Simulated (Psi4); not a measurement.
# CClF3 (SMILES FC(F)(F)Cl): revPBE/def2-SVPD

Aim: the energy change on altering one bond length of CClF3 at revPBE/def2-SVPD, from 2 runs. 

The results are computed with Psi4 1.11.

3 further runs of the same task are left out: 3 that didn't finish.

**Measured values to compare with.**

From NIST CCCBDB, for the gas: dipole moment 0.5 D.

The results are compared with them further down.

### Step 1. The system as given

CClF3 has 5 atoms, charge 0, and is taken as a singlet. As SMILES, `FC(F)(F)Cl`. The shape is that of a PBE0-D4/def2-TZVP optimisation.

Bond lengths: F1–C2 1.322 Å, C2–F3 1.322 Å, C2–F4 1.322 Å, C2–Cl5 1.756 Å. Angles: F1–C2–F3 108.7°, F1–C2–F4 108.7°, F1–C2–Cl5 110.2°, F3–C2–F4 108.7°, F3–C2–Cl5 110.2°, F4–C2–Cl5 110.2°.

### Step 2. Energy and forces at revPBE/def2-SVPD

Input file cclf3.xyz:

```xyz
5
CClF3
F      0.213700     0.019100     1.326100
C     -0.002200    -0.082500     0.026100
F     -1.249600    -0.474600    -0.167100
F      0.811700    -0.999000    -0.468500
Cl     0.276300     1.463300    -0.758000
```

Input file job.py:

```python
import psi4

psi4.set_memory(1600000000)
psi4.set_num_threads(1)
psi4.set_output_file('cclf3.out', False)

with open('cclf3.xyz') as f:
    atoms = ''.join(f.readlines()[2:])
molecule = psi4.geometry('0 1\n' + atoms + 'symmetry c1\nno_reorient\nno_com')

psi4.set_options({
    'basis': 'def2-SVPD',
    'puream': True,
    'e_convergence': 1e-09,
    'd_convergence': 1e-08,
    'scf_type': 'pk',
    'dft_radial_points': 99,
    'dft_spherical_points': 590,
})

result, w = psi4.gradient("revpbe", molecule=molecule, return_wfn=True)
print('gradient / Eh bohr^-1')
print(result.np.round(6))
print(f'energy = {w.energy():.10f} Eh')
```

Started as:

```sh
$ python job.py
```

cclf3.out, shortened:

```text
[...]
  Running in c1 symmetry.
[...]
  Nuclear repulsion =  251.228625177234051
[...]
  Multiplicity = 1
[...]
  Nalpha       = 25
  Nbeta        = 25
[...]
    Number of basis functions: 116
[...]
   @RKS iter   1:  -797.19349978620687    1.54308e-01   4.19104e-03 ADIIS/DIIS
[...]
   @RKS iter  11:  -797.26845609507268   -2.72848e-12   2.75497e-09 DIIS
[...]
    Orbital Energies [Eh]
    ---------------------
    Doubly Occupied:
       1A   -100.706443     2A    -24.352291     3A    -24.352283
       4A    -24.352270     5A    -10.218615     6A     -9.227033
       7A     -7.053384     8A     -7.040818     9A     -7.040818
      10A     -1.250620    11A     -1.155301    12A     -1.155281
      13A     -0.827729    14A     -0.651272    15A     -0.578094
      16A     -0.578087    17A     -0.544292    18A     -0.444857
      19A     -0.444854    20A     -0.412207    21A     -0.412199
      22A     -0.386389    23A     -0.382906    24A     -0.314321
      25A     -0.314319
[...]
  @RKS Final Energy:  -797.26845609507268
   => Energetics <=
    Nuclear Repulsion Energy =            251.2286251772340506
    One-Electron Energy =               -1602.2636428493563017
    Two-Electron Energy =                 618.5429517885866062
    DFT Exchange-Correlation Energy =     -64.7763902115370911
    Empirical Dispersion Energy =           0.0000000000000000
    VV10 Nonlocal Energy =                  0.0000000000000000
    Total Energy =                       -797.2684560950726791
[...]
 Multipole Moments:
 ------------------------------------------------------------------------------------
     Multipole            Electronic (a.u.)      Nuclear  (a.u.)        Total (a.u.)
 ------------------------------------------------------------------------------------
 L = 1.  Multiply by 2.5417464519 to convert [e a0] to [Debye]
 Dipole X            :         -5.0246087            5.0381988            0.0135901
 Dipole Y            :        -21.2611011           21.3361418            0.0750407
 Dipole Z            :         12.2733883          -12.3113767           -0.0379884
 Magnitude           :                                                    0.0851993
[...]
  -Total Gradient:
     Atom            X                  Y                   Z
    ------   -----------------  -----------------  -----------------
       1       -0.004357571684    -0.002879335988    -0.024815014378
       2       -0.000692691056    -0.003964178735     0.002034359689
       3        0.024062412221     0.006716852763     0.004211800450
       4       -0.015971428047     0.016892532508     0.010046738968
       5       -0.003028101616    -0.016762614111     0.008504390594
[...]
```

The script printed:

```text
gradient / Eh bohr^-1
[[-0.004358 -0.002879 -0.024815]
 [-0.000693 -0.003964  0.002034]
 [ 0.024062  0.006717  0.004212]
 [-0.015971  0.016893  0.010047]
 [-0.003028 -0.016763  0.008504]]
energy = -797.2684560951 Eh
```

Run time: 29 s. Hardware: 1 thread of Intel Xeon Platinum 8375C at 2.90GHz (Ice Lake), shared host; peak memory 0.67 GiB.

### Step 3. The distorted shape: the energy at revPBE/def2-SVPD

Input file input.json:

```json
{
 "schema_name": "qcschema_input",
 "schema_version": 1,
 "molecule": {
  "schema_name": "qcschema_molecule",
  "schema_version": 2,
  "symbols": ["F", "C", "F", "F", "Cl"],
  "geometry": [-0.01718139, -2.30073778, 3.69131353, -0.42517326, -2.49273395, 1.23466957, -2.78241763, -3.23369557, 0.86957448, 1.11287483, -4.22466794, 0.30001103, 0.52213133, 2.76523624, -1.4324124],
  "molecular_charge": 0,
  "molecular_multiplicity": 1,
  "fix_symmetry": "c1",
  "fix_com": true,
  "fix_orientation": true
 },
 "driver": "energy",
 "model": {
  "method": "revpbe",
  "basis": "def2-SVPD"
 },
 "keywords": {
  "reference": "rks",
  "puream": true,
  "e_convergence": 1e-09,
  "d_convergence": 1e-08,
  "scf_type": "pk",
  "dft_radial_points": 99,
  "dft_spherical_points": 590,
  "scf_properties": ["MAYER_INDICES", "DIPOLE", "LOWDIN_CHARGES"]
 }
}
```

Started as:

```sh
$ psi4 --qcschema input.json -n 1 --memory 1600MB
```

stdout, shortened:

```text
[...]
  Running in c1 symmetry.
[...]
  Nuclear repulsion =  205.325110075273813
[...]
  Multiplicity = 1
[...]
  Nalpha       = 25
  Nbeta        = 25
[...]
    Number of basis functions: 116
[...]
   @RKS iter   1:  -796.90667743549204    1.92782e-02   5.11466e-03 ADIIS/DIIS
[...]
   @RKS iter  15:  -797.15611974895921   -5.19549e-11   9.81917e-09 DIIS
[...]
    Orbital Energies [Eh]
    ---------------------
    Doubly Occupied:
       1A   -100.661888     2A    -24.408293     3A    -24.408279
       4A    -24.408269     5A    -10.251871     6A     -9.178590
       7A     -7.006119     8A     -6.992539     9A     -6.992539
      10A     -1.291610    11A     -1.200003    12A     -1.199983
      13A     -0.703479    14A     -0.698495    15A     -0.615731
      16A     -0.615724    17A     -0.567935    18A     -0.488292
      19A     -0.488289    20A     -0.451851    21A     -0.451842
      22A     -0.428160    23A     -0.300650    24A     -0.262209
      25A     -0.262209
[...]
  @RKS Final Energy:  -797.15611974895921
   => Energetics <=
    Nuclear Repulsion Energy =            205.3251100752738125
    One-Electron Energy =               -1510.0918028801409037
    Two-Electron Energy =                 572.1692933652368538
    DFT Exchange-Correlation Energy =     -64.5587203093290611
    Empirical Dispersion Energy =           0.0000000000000000
    VV10 Nonlocal Energy =                  0.0000000000000000
    Total Energy =                       -797.1561197489592132
[...]
 Multipole Moments:
 ------------------------------------------------------------------------------------
     Multipole            Electronic (a.u.)      Nuclear  (a.u.)        Total (a.u.)
 ------------------------------------------------------------------------------------
 L = 1.  Multiply by 2.5417464519 to convert [e a0] to [Debye]
 Dipole X            :          8.6335513           -8.8553247           -0.2217733
 Dipole Y            :         54.5480844          -55.7792992           -1.2312149
 Dipole Z            :        -26.1804964           26.8050980            0.6246016
 Magnitude           :                                                    1.3982849
[...]
```

The result, in JSON:

```text
{
 "driver": "energy",
 "model": {
  "method": "revpbe",
  "basis": "def2-SVPD"
 },
 "success": true,
 "return_result": -797.1561197489592,
 "properties": {
  "calcinfo_nbasis": 116,
  "calcinfo_nmo": 116,
  "calcinfo_nalpha": 25,
  "calcinfo_nbeta": 25,
  "calcinfo_natom": 5,
  "nuclear_repulsion_energy": 205.3251100752738,
  "return_energy": -797.1561197489592,
  "scf_one_electron_energy": -1510.091802880141,
  "scf_two_electron_energy": 572.1692933652369,
  "scf_xc_energy": -64.55872030932906,
  "scf_dipole_moment": [-0.22177331920688204, -1.2312148697459193, 0.6246016026146783],
  "scf_total_energy": -797.1561197489592,
  "scf_iterations": 15
 }
}
```

It took 24 s on 1 thread of Intel Xeon Platinum 8375C at 2.90GHz (Ice Lake), shared host; peak memory 0.68 GiB.

### Step 4. Results

Level: revPBE/def2-SVPD.

| quantity | value |
| --- | --- |
| first shape: total energy | -797.26846 Eh |
| first shape: dipole moment | 0.22 D |
| first shape: HOMO energy | -8.55 eV |
| first shape: LUMO energy | -1.20 eV |
| first shape: HOMO–LUMO gap | 7.35 eV |
| first shape: largest force on an atom | 1.304 eV/Å |
| distorted shape: total energy | -797.15612 Eh |
| distorted shape: dipole moment | 3.55 D |
| distorted shape: HOMO energy | -7.14 eV |
| distorted shape: LUMO energy | -6.85 eV |
| distorted shape: HOMO–LUMO gap | 0.29 eV |
| energy change with the C2–Cl5 bond stretched from 1.756 to 3.160 Å | 3.057 eV |

What this shows: One bond (distorted shape) is far stretched, which a spin-restricted single reference describes badly; a broken-symmetry solution may lie lower. With the C2–Cl5 bond stretched from 1.756 to 3.160 Å the energy rises by 3.06 eV (70 kcal/mol). The first shape isn't relaxed at this level, so the change isn't measured from a minimum. A restricted reference can't describe the breaking bond well at this length. The largest force (first shape) is 1.30 eV/Å: the shape isn't a stationary point for this species at this level. The measured dipole moment is 0.50 D (NIST CCCBDB); the computed value is 0.28 D (57 %) too low.
